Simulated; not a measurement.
# H₂Cl (doublet): the correlation ladder at distance H1–H2 along a hydrogen transfer = 0.745 Å, 6-31G

How much of the correlation energy of H₂Cl (doublet) does each wave-function method recover here?

The runs use an electronic-structure code, Gaussian basis; 6-31G, core rule «outside noble gas», up to 5 orbitals frozen.

To be run: UHF; CCSD(T) on ROHF; CCSD(T) on UHF; BCCD(T) on ROHF; CISD; CCSDT(Q) on ROHF; CCSDT(Q) on UHF; CISDTQ; CCSDTQ on ROHF; CCSDTQ on UHF; CASSCF and MRCISD+Q, 3 electrons in 3 orbitals; CASSCF and NEVPT2, 3 electrons in 3 orbitals; CASSCF and MRCISD+Q, 9 electrons in 6 orbitals; CASSCF and NEVPT2, 9 electrons in 6 orbitals; Full CI.

12 further runs of the same task are left out: 2 for a mislabelled method, 1 that didn't finish, 9 set aside as unsound or not needed.

### Step 1. What is computed

The geometry derives from fragments relaxed apart (PBE0/def2-TZVP) and kept rigid, so it is no stationary point. A hydrogen atom is moved between rigid fragments.

3 atoms, charge 0, spin multiplicity 2.

Atoms are counted from 1 here; the program's logs count them from 0.

Bond lengths: H1–H2 0.745 Å.

In the tables R marks a restricted open-shell determinant and U an unrestricted one; 'pair' is the active space of 3 electrons in 3 orbitals; 'valence' is the active space of 9 electrons in 6 orbitals; energies count from the table's Hartree-Fock row.

### Step 2. UHF

in.yaml

```yaml
crystal:
  periodic: [false, false, false]
  atoms:
    - {symbol: H, position_ang: [0.000000, 0.000000, -1.052000]}
    - {symbol: H, position_ang: [0.000000, 0.000000, -0.307000]}
    - {symbol: Cl, position_ang: [0.000000, 0.000000, 1.359000]}
basis:
  gaussian: {orbitals: 6-31G}
magnetization: {spin_polarized: true, initial_magnetization: 1}
hamiltonian: {xc: hf}
output: {orbitals: {seedname: orbitals}}
```

On the command line:

```bash
> dft run in.yaml --threads 1 --pin off --events-out ev --progress --plain --max-ram 2393MiB
```

The log of the run:

```text
Functional definition: HF
  name "HF"
  cite "Fock, Z. Phys. 61, 126 (1930) doi:10.1007/BF01340294"
  parent pbe
  exchange = exact_x
  correlation = 0
204 factors; integrals over basis functions are off by at most 1.1e-3 eV
mean field evaluation 1: about -12531.1744 eV, gradient 7.5e0 eV
mean field evaluation 2: about -12531.1756 eV, gradient 7.5e0 eV
mean field evaluation 4: about -12531.9211 eV, gradient 1.2e0 eV
mean field evaluation 8: about -12531.9538 eV, gradient 2.1e-4 eV
mean field evaluation 16: about -12531.6128 eV, gradient 9.4e-1 eV
mean field evaluation 32: about -12531.0517 eV, gradient 1.4e-5 eV
mean field -12531.95352991 eV, -460.5407977609 hartree, gradient 2.1e-5 eV, S^2 0.764925; 2 other end points of the search recorded, 0 dependent functions left out
reference -12531.95352991 eV, -460.5407977609 hartree; 10, 9 occupied and 7, 8 virtual orbitals, 204 factors
Total energy: -12531.95352991 eV, -460.5407977609 hartree
```

Wall time 0.67 s (1 thread of Arm Neoverse V1, shared host).

From the report: ⟨S²⟩ of the determinant 0.765 (pure doublet: 0.75).

### Step 3. CCSD(T) on ROHF

in.yaml, as its differences from that of step 2:

```diff
@@ -8,4 +8,3 @@
   gaussian: {orbitals: 6-31G}
-magnetization: {spin_polarized: true, initial_magnetization: 1}
-hamiltonian: {xc: hf}
-output: {orbitals: {seedname: orbitals}}
+magnetization: {spin_polarized: false, initial_magnetization: 1}
+correlation: {method: ccsd_t, electrons: outside_noble_gas}
```

The command is unchanged.

The log of the run (excerpt; [...] marks lines left out):

```text
Functional definition: HF
  name "HF"
  cite "Fock, Z. Phys. 61, 126 (1930) doi:10.1007/BF01340294"
  parent pbe
[...]
204 factors; integrals over basis functions are off by at most 1.1e-3 eV
[...]
mean field -12531.84866533 eV, -460.5369440588 hartree, gradient 3.1e-6 eV, S^2 0.750000; 7 other end points of the search recorded, 0 dependent functions left out
[...]
determinant -12531.84866533 eV, -460.5369440588 hartree, with singles and doubles -12533.57651558 eV, -460.6004413844 hartree
determinant -12531.04308574 eV, -460.5073395549 hartree, with singles and doubles -12532.53341706 eV, -460.5621082208 hartree
5 core orbitals not correlated: weight in the atoms' cores, before any rotation towards them, 1.000 or more for the frozen orbitals, at most 0.000 for the correlated occupied ones
reference -12531.84866533 eV, -460.5369440588 hartree; 5, 4 occupied and 7, 8 virtual orbitals, 204 factors
second order -1.29551141 eV of doubles, -0.04800512 eV of singles
cycle   1  -1.72781772 eV  change    3.3e-5 eV  update   1.4e-4
[...]
cycle   5  -1.72782016 eV  change   -6.0e-6 eV  update   2.9e-6
perturbative correction -0.01347808 eV, -0.0004953102 hartree
Total energy: -12533.58996357 eV, -460.6009355886 hartree
```

It took 0.42 s on 1 thread of Arm Neoverse V1, shared host.

From the report: correlation -1.7413 eV; T1 0.021; largest double amplitude 0.06.

### Step 4. CCSD(T) on UHF

in.yaml, as its differences from that of step 3:

```diff
@@ -8,3 +8,3 @@
   gaussian: {orbitals: 6-31G}
-magnetization: {spin_polarized: false, initial_magnetization: 1}
+magnetization: {spin_polarized: true, initial_magnetization: 1}
 correlation: {method: ccsd_t, electrons: outside_noble_gas}
```

The command is unchanged.

The log of the run (excerpt; [...] marks lines left out):

```text
Functional definition: HF
  name "HF"
  cite "Fock, Z. Phys. 61, 126 (1930) doi:10.1007/BF01340294"
  parent pbe
[...]
204 factors; integrals over basis functions are off by at most 1.1e-3 eV
[...]
mean field -12531.95352991 eV, -460.5407977609 hartree, gradient 1.1e-6 eV, S^2 0.764925; 7 other end points of the search recorded, 0 dependent functions left out
determinant -12531.95352991 eV, -460.5407977609 hartree, with singles and doubles -12533.57757660 eV, -460.6004803760 hartree
determinant -12531.05170900 eV, -460.5076564539 hartree, with singles and doubles -12532.53354482 eV, -460.5621129160 hartree
5 core orbitals not correlated: weight in the atoms' cores, before any rotation towards them, 1.000 or more for the frozen orbitals, at most 0.000 for the correlated occupied ones
reference -12531.95352991 eV, -460.5407977609 hartree; 5, 4 occupied and 7, 8 virtual orbitals, 204 factors
second order -1.26187909 eV of doubles, -0.00000000 eV of singles
cycle   1  -1.62398646 eV  change    6.0e-5 eV  update   2.4e-4
[...]
cycle   6  -1.62398344 eV  change   -4.4e-6 eV  update   9.2e-7
perturbative correction -0.01246286 eV, -0.0004580017 hartree
Total energy: -12533.58997621 eV, -460.6009360533 hartree
```

Run time: 0.42 s. Hardware: 1 thread of Arm Neoverse V1, shared host.

From the report: ⟨S²⟩ of the determinant 0.765 (pure doublet: 0.75); correlation -1.6364 eV; T1 0.010; largest double amplitude 0.06.

### Step 5. BCCD(T) on ROHF

in.yaml, as its differences from that of step 4:

```diff
@@ -8,3 +8,3 @@
   gaussian: {orbitals: 6-31G}
-magnetization: {spin_polarized: true, initial_magnetization: 1}
-correlation: {method: ccsd_t, electrons: outside_noble_gas}
+magnetization: {spin_polarized: false, initial_magnetization: 1}
+correlation: {method: bccd_t, electrons: outside_noble_gas}
```

Launched as before.

The log of the run (excerpt; [...] marks lines left out):

```text
Functional definition: HF
  name "HF"
  cite "Fock, Z. Phys. 61, 126 (1930) doi:10.1007/BF01340294"
  parent pbe
[...]
204 factors; integrals over basis functions are off by at most 1.1e-3 eV
[...]
mean field -12531.84866533 eV, -460.5369440588 hartree, gradient 3.1e-6 eV, S^2 0.750000; 7 other end points of the search recorded, 0 dependent functions left out
[...]
determinant -12531.84866533 eV, -460.5369440588 hartree, with singles and doubles -12533.57651558 eV, -460.6004413844 hartree
determinant -12531.04308574 eV, -460.5073395549 hartree, with singles and doubles -12532.53341706 eV, -460.5621082208 hartree
5 core orbitals not correlated: weight in the atoms' cores, before any rotation towards them, 1.000 or more for the frozen orbitals, at most 0.000 for the correlated occupied ones
reference -12531.84866533 eV, -460.5369440588 hartree; 5, 4 occupied and 7, 8 virtual orbitals, 204 factors
second order -1.29551141 eV of doubles, -0.04800512 eV of singles
cycle   1  -1.72849524 eV  change   -6.4e-4 eV  update   4.3e-3
[...]
cycle   8  -1.72593566 eV  change   -1.9e-6 eV  update   1.8e-6
perturbative correction -0.01490696 eV, -0.0005478206 hartree
Total energy: -12533.58950795 eV, -460.6009188452 hartree
```

It took 0.51 s on 1 thread of Arm Neoverse V1, shared host.

From the report: correlation -1.7408 eV; largest double amplitude 0.06.

### Step 6. CISD

in.yaml, as its differences from that of step 5:

```diff
@@ -9,2 +9,2 @@
 magnetization: {spin_polarized: false, initial_magnetization: 1}
-correlation: {method: bccd_t, electrons: outside_noble_gas}
+correlation: {active_space: {ras: {orbitals: [4, 1, 7], electrons: 9, max_holes: 2, max_particles: 2}, fixed_orbitals: true}}
```

Same command.

The log of the run:

```text
Functional definition: HF
  name "HF"
  cite "Fock, Z. Phys. 61, 126 (1930) doi:10.1007/BF01340294"
  parent pbe
  exchange = exact_x
  correlation = 0
204 factors; integrals over basis functions are off by at most 1.1e-3 eV
mean field evaluation 1: about -12531.0502 eV, gradient 8.5e0 eV
mean field evaluation 2: about -12531.0512 eV, gradient 8.5e0 eV
mean field evaluation 4: about -12531.7936 eV, gradient 1.4e0 eV
mean field evaluation 8: about -12531.8487 eV, gradient 7.9e-5 eV
mean field evaluation 16: about -12531.0431 eV, gradient 2.8e-4 eV
mean field evaluation 32: about -12531.0431 eV, gradient 2.6e-5 eV
mean field -12531.84866533 eV, -460.5369440588 hartree, gradient 3.1e-6 eV, S^2 0.750000; 7 other end points of the search recorded, 0 dependent functions left out
reference -12531.84866533 eV, -460.5369440588 hartree; 10, 9 occupied and 7, 8 virtual orbitals, 204 factors
state -12533.53328023 eV, -460.5988525146 hartree
Total energy: -12533.53328023 eV, -460.5988525146 hartree
```

Run time: 0.24 s. Hardware: 1 thread of Arm Neoverse V1, shared host.

From the report: 674 determinants.

### Step 7. CCSDT(Q) on ROHF

in.yaml, as its differences from that of step 6:

```diff
@@ -9,2 +9,2 @@
 magnetization: {spin_polarized: false, initial_magnetization: 1}
-correlation: {active_space: {ras: {orbitals: [4, 1, 7], electrons: 9, max_holes: 2, max_particles: 2}, fixed_orbitals: true}}
+correlation: {method: ccsdt_q, electrons: outside_noble_gas}
```

The command is unchanged.

The log of the run (excerpt; [...] marks lines left out):

```text
Functional definition: HF
  name "HF"
  cite "Fock, Z. Phys. 61, 126 (1930) doi:10.1007/BF01340294"
  parent pbe
[...]
314 factors; integrals over basis functions are off by at most 1.2e-7 eV
[...]
mean field -12531.84873561 eV, -460.5369466414 hartree, gradient 3.1e-6 eV, S^2 0.750000; 7 other end points of the search recorded, 0 dependent functions left out
[...]
determinant -12531.84873561 eV, -460.5369466414 hartree, with singles and doubles -12533.57655471 eV, -460.6004428223 hartree
determinant -12531.04315674 eV, -460.5073421639 hartree, with singles and doubles -12532.53347833 eV, -460.5621104724 hartree
5 core orbitals not correlated: weight in the atoms' cores, before any rotation towards them, 1.000 or more for the frozen orbitals, at most 0.000 for the correlated occupied ones
reference -12531.84873561 eV, -460.5369466414 hartree; 5, 4 occupied and 7, 8 virtual orbitals, 314 factors
second order -1.29554477 eV of doubles, -0.04800448 eV of singles
cycle   1  -1.59634696 eV  change   -2.5e-1 eV  update   4.2e-2
[...]
cycle  11  -1.74408672 eV  change   -2.8e-7 eV  update   6.4e-7
perturbative correction -0.00004598 eV, -0.0000016897 hartree
Total energy: -12533.59286831 eV, -460.6010423359 hartree
```

Wall time 2.8 s (1 thread of Arm Neoverse V1, shared host).

From the report: correlation -1.7441 eV; T1 0.020; largest double amplitude 0.06.

### Step 8. CCSDT(Q) on UHF

in.yaml, as its differences from that of step 7:

```diff
@@ -8,3 +8,3 @@
   gaussian: {orbitals: 6-31G}
-magnetization: {spin_polarized: false, initial_magnetization: 1}
+magnetization: {spin_polarized: true, initial_magnetization: 1}
 correlation: {method: ccsdt_q, electrons: outside_noble_gas}
```

Same command.

The log of the run (excerpt; [...] marks lines left out):

```text
Functional definition: HF
  name "HF"
  cite "Fock, Z. Phys. 61, 126 (1930) doi:10.1007/BF01340294"
  parent pbe
[...]
314 factors; integrals over basis functions are off by at most 1.2e-7 eV
[...]
mean field -12531.95359754 eV, -460.5408002465 hartree, gradient 1.1e-6 eV, S^2 0.764925; 7 other end points of the search recorded, 0 dependent functions left out
determinant -12531.95359754 eV, -460.5408002465 hartree, with singles and doubles -12533.57761569 eV, -460.6004818126 hartree
determinant -12531.05178031 eV, -460.5076590743 hartree, with singles and doubles -12532.53360596 eV, -460.5621151627 hartree
5 core orbitals not correlated: weight in the atoms' cores, before any rotation towards them, 1.000 or more for the frozen orbitals, at most 0.000 for the correlated occupied ones
reference -12531.95359754 eV, -460.5408002465 hartree; 5, 4 occupied and 7, 8 virtual orbitals, 314 factors
second order -1.26191117 eV of doubles, -0.00000000 eV of singles
cycle   1  -1.50129168 eV  change   -2.4e-1 eV  update   3.9e-2
[...]
cycle  11  -1.63936033 eV  change    7.2e-8 eV  update   1.0e-6
perturbative correction -0.00002954 eV, -0.0000010855 hartree
Total energy: -12533.59298741 eV, -460.6010467128 hartree
```

It took 2.5 s on 1 thread of Arm Neoverse V1, shared host.

From the report: ⟨S²⟩ of the determinant 0.765 (pure doublet: 0.75); correlation -1.6394 eV; T1 0.010; largest double amplitude 0.06.

### Step 9. CISDTQ

in.yaml, as its differences from that of step 8:

```diff
@@ -8,3 +8,3 @@
   gaussian: {orbitals: 6-31G}
-magnetization: {spin_polarized: true, initial_magnetization: 1}
-correlation: {method: ccsdt_q, electrons: outside_noble_gas}
+magnetization: {spin_polarized: false, initial_magnetization: 1}
+correlation: {active_space: {ras: {orbitals: [4, 1, 7], electrons: 9, max_holes: 4, max_particles: 4}, fixed_orbitals: true}}
```

Same command.

The log of the run:

```text
Functional definition: HF
  name "HF"
  cite "Fock, Z. Phys. 61, 126 (1930) doi:10.1007/BF01340294"
  parent pbe
  exchange = exact_x
  correlation = 0
204 factors; integrals over basis functions are off by at most 1.1e-3 eV
mean field evaluation 1: about -12531.0502 eV, gradient 8.5e0 eV
mean field evaluation 2: about -12531.0512 eV, gradient 8.5e0 eV
mean field evaluation 4: about -12531.7936 eV, gradient 1.4e0 eV
mean field evaluation 8: about -12531.8487 eV, gradient 7.9e-5 eV
mean field evaluation 16: about -12531.0431 eV, gradient 2.8e-4 eV
mean field evaluation 32: about -12531.0431 eV, gradient 2.6e-5 eV
mean field -12531.84866533 eV, -460.5369440588 hartree, gradient 3.1e-6 eV, S^2 0.750000; 7 other end points of the search recorded, 0 dependent functions left out
reference -12531.84866533 eV, -460.5369440588 hartree; 10, 9 occupied and 7, 8 virtual orbitals, 204 factors
state -12533.59177403 eV, -460.6010021219 hartree
Total energy: -12533.59177403 eV, -460.6010021219 hartree
```

Wall time 0.99 s (1 thread of Arm Neoverse V1, shared host).

From the report: 21,248 determinants.

### Step 10. CCSDTQ on ROHF

in.yaml, as its differences from that of step 9:

```diff
@@ -9,2 +9,2 @@
 magnetization: {spin_polarized: false, initial_magnetization: 1}
-correlation: {active_space: {ras: {orbitals: [4, 1, 7], electrons: 9, max_holes: 4, max_particles: 4}, fixed_orbitals: true}}
+correlation: {method: ccsdtq, electrons: outside_noble_gas}
```

Same command.

The log of the run (excerpt; [...] marks lines left out):

```text
Functional definition: HF
  name "HF"
  cite "Fock, Z. Phys. 61, 126 (1930) doi:10.1007/BF01340294"
  parent pbe
[...]
314 factors; integrals over basis functions are off by at most 1.2e-7 eV
[...]
mean field -12531.84873561 eV, -460.5369466414 hartree, gradient 3.1e-6 eV, S^2 0.750000; 7 other end points of the search recorded, 0 dependent functions left out
[...]
determinant -12531.84873561 eV, -460.5369466414 hartree, with singles and doubles -12533.57655471 eV, -460.6004428223 hartree
determinant -12531.04315674 eV, -460.5073421639 hartree, with singles and doubles -12532.53347833 eV, -460.5621104724 hartree
5 core orbitals not correlated: weight in the atoms' cores, before any rotation towards them, 1.000 or more for the frozen orbitals, at most 0.000 for the correlated occupied ones
reference -12531.84873561 eV, -460.5369466414 hartree; 5, 4 occupied and 7, 8 virtual orbitals, 314 factors
second order -1.29554477 eV of doubles, -0.04800448 eV of singles
cycle   1  -1.59634691 eV  change   -2.5e-1 eV  update   4.2e-2
[...]
cycle  11  -1.74414133 eV  change    9.6e-8 eV  update   9.3e-7
Total energy: -12533.59287693 eV, -460.6010426529 hartree
```

Run time: 15 s. Hardware: 1 thread of Arm Neoverse V1, shared host; peak memory 0.26 GiB.

From the report: correlation -1.7441 eV; T1 0.020; largest double amplitude 0.06.

### Step 11. CCSDTQ on UHF

in.yaml, as its differences from that of step 10:

```diff
@@ -8,3 +8,3 @@
   gaussian: {orbitals: 6-31G}
-magnetization: {spin_polarized: false, initial_magnetization: 1}
+magnetization: {spin_polarized: true, initial_magnetization: 1}
 correlation: {method: ccsdtq, electrons: outside_noble_gas}
```

The command is unchanged.

The log of the run (excerpt; [...] marks lines left out):

```text
Functional definition: HF
  name "HF"
  cite "Fock, Z. Phys. 61, 126 (1930) doi:10.1007/BF01340294"
  parent pbe
[...]
314 factors; integrals over basis functions are off by at most 1.2e-7 eV
[...]
mean field -12531.95359754 eV, -460.5408002465 hartree, gradient 1.1e-6 eV, S^2 0.764925; 7 other end points of the search recorded, 0 dependent functions left out
determinant -12531.95359754 eV, -460.5408002465 hartree, with singles and doubles -12533.57761569 eV, -460.6004818126 hartree
determinant -12531.05178031 eV, -460.5076590743 hartree, with singles and doubles -12532.53360596 eV, -460.5621151627 hartree
5 core orbitals not correlated: weight in the atoms' cores, before any rotation towards them, 1.000 or more for the frozen orbitals, at most 0.000 for the correlated occupied ones
reference -12531.95359754 eV, -460.5408002465 hartree; 5, 4 occupied and 7, 8 virtual orbitals, 314 factors
second order -1.26191117 eV of doubles, -0.00000000 eV of singles
cycle   1  -1.50129168 eV  change   -2.4e-1 eV  update   3.9e-2
[...]
cycle  12  -1.63939691 eV  change    2.7e-7 eV  update   6.9e-7
Total energy: -12533.59299445 eV, -460.6010469717 hartree
```

Wall time 16 s (1 thread of Arm Neoverse V1, shared host); peak memory 0.26 GiB.

From the report: ⟨S²⟩ of the determinant 0.765 (pure doublet: 0.75); correlation -1.6394 eV; T1 0.010; largest double amplitude 0.06.

### Step 12. CASSCF and MRCISD+Q, 3 electrons in 3 orbitals

in.yaml, as its differences from that of step 11:

```diff
@@ -8,3 +8,3 @@
   gaussian: {orbitals: 6-31G}
-magnetization: {spin_polarized: true, initial_magnetization: 1}
-correlation: {method: ccsdtq, electrons: outside_noble_gas}
+magnetization: {spin_polarized: false, initial_magnetization: 1}
+correlation: {method: fic_mrcisd_q, electrons: outside_noble_gas, active_space: {window: {electrons: 3, orbitals: 3}}}
```

Launched as before.

The log of the run (excerpt; [...] marks lines left out):

```text
Functional definition: HF
  name "HF"
  cite "Fock, Z. Phys. 61, 126 (1930) doi:10.1007/BF01340294"
  parent pbe
[...]
204 factors; integrals over basis functions are off by at most 1.1e-3 eV
[...]
mean field -12531.84866533 eV, -460.5369440588 hartree, gradient 3.1e-6 eV, S^2 0.750000; 7 other end points of the search recorded, 0 dependent functions left out
reference -12531.84866533 eV, -460.5369440588 hartree; 10, 9 occupied and 7, 8 virtual orbitals, 204 factors
state -12532.41080485 eV, -460.5576023049 hartree
contracted CI cycle   1: correlation 0.00000000 eV, 0.0000000000 hartree, residual 7.99e0 eV
contracted CI cycle   2: correlation -1.09582276 eV, -0.0402707437 hartree, residual 1.37e0 eV
contracted CI cycle   3: correlation -1.13387273 eV, -0.0416690542 hartree, residual 2.93e-1 eV
contracted CI cycle   4: correlation -1.13540531 eV, -0.0417253756 hartree, residual 8.22e-2 eV
contracted CI cycle   5: correlation -1.13551198 eV, -0.0417292957 hartree, residual 2.47e-2 eV
contracted CI cycle   6: correlation -1.13552142 eV, -0.0417296426 hartree, residual 9.67e-3 eV
contracted CI cycle   7: correlation -1.13552333 eV, -0.0417297128 hartree, residual 3.30e-3 eV
contracted CI cycle   8: correlation -1.13552355 eV, -0.0417297207 hartree, residual 1.29e-3 eV
state -12532.41080485 eV, -460.5576023049 hartree; corrected -12533.57086394 eV, -460.6002336904 hartree
Total energy: -12533.57086394 eV, -460.6002336904 hartree
```

Wall time 0.36 s (1 thread of Arm Neoverse V1, shared host).

From the report: 9 determinants; active occupations 1.98, 1.00, 0.02.

### Step 13. CASSCF and NEVPT2, 3 electrons in 3 orbitals

in.yaml, as its differences from that of step 12:

```diff
@@ -9,2 +9,2 @@
 magnetization: {spin_polarized: false, initial_magnetization: 1}
-correlation: {method: fic_mrcisd_q, electrons: outside_noble_gas, active_space: {window: {electrons: 3, orbitals: 3}}}
+correlation: {method: sc_nevpt2, electrons: outside_noble_gas, active_space: {window: {electrons: 3, orbitals: 3}}}
```

Same command.

The log of the run:

```text
Functional definition: HF
  name "HF"
  cite "Fock, Z. Phys. 61, 126 (1930) doi:10.1007/BF01340294"
  parent pbe
  exchange = exact_x
  correlation = 0
204 factors; integrals over basis functions are off by at most 1.1e-3 eV
mean field evaluation 1: about -12531.0502 eV, gradient 8.5e0 eV
mean field evaluation 2: about -12531.0512 eV, gradient 8.5e0 eV
mean field evaluation 4: about -12531.7936 eV, gradient 1.4e0 eV
mean field evaluation 8: about -12531.8487 eV, gradient 7.9e-5 eV
mean field evaluation 16: about -12531.0431 eV, gradient 2.8e-4 eV
mean field evaluation 32: about -12531.0431 eV, gradient 2.6e-5 eV
mean field -12531.84866533 eV, -460.5369440588 hartree, gradient 3.1e-6 eV, S^2 0.750000; 7 other end points of the search recorded, 0 dependent functions left out
reference -12531.84866533 eV, -460.5369440588 hartree; 10, 9 occupied and 7, 8 virtual orbitals, 204 factors
state -12532.41080485 eV, -460.5576023049 hartree
state -12532.41080485 eV, -460.5576023049 hartree; corrected -12533.35522858 eV, -460.5923092370 hartree
Total energy: -12533.35522858 eV, -460.5923092370 hartree
```

Run time: 0.21 s. Hardware: 1 thread of Arm Neoverse V1, shared host.

From the report: 9 determinants; active occupations 1.98, 1.00, 0.02.

(Continued in part 2 of 2.)
